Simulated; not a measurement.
InAs:
```
InAs
1.0
    0.00000     3.09334     3.09334
    3.09334     0.00000     3.09334
    3.09334     3.09334     0.00000
In As
1 1
Direct
  0.25000   0.25000   0.25000
  0.00000   0.00000   0.00000
```

Relaxed with PBE. Special points in fractions of this cell's reciprocal vectors: Γ (0.000, 0.000, 0.000); X (0.500, 0.000, 0.500); U (0.625, 0.250, 0.625); K (0.375, 0.375, 0.750); L (0.500, 0.500, 0.500); W (0.500, 0.250, 0.750).

**Question.** List the band energies nearest the Fermi level at these points for plane-wave PAW PBE.

**Answer.** In eV from the Fermi level; about four levels below and three above (degenerate sets whole), none deeper than 8.9 eV; points with the same levels are listed once.

| k | below | above |
|---|---|---|
| Γ | -0.56 -0.02 -0.02 -0.02 | 3.87 3.87 3.87 |
| X | -5.56 -2.11 -2.11 | 1.65 2.03 8.74 |
| U | -5.44 -2.97 -1.77 | 2.11 4.10 7.01 |
| L | -5.44 -0.91 -0.91 | 0.80 4.63 4.63 |
| W | -5.44 -2.69 -2.59 | 3.90 4.26 4.80 |

Space group F-43m (zinc blende). Symmetry was held in the PBE relaxation. The measured gap is 0.44 eV (E0, Γ; static lattice; as given in arXiv:2302.06325), which this level misses. The Fermi level of a semimetal is unsure by some 0.05 eV on such meshes. Spin–orbit coupling is left out wherever it is not named.

Potentials: the earlier of the program's two PAW sets.
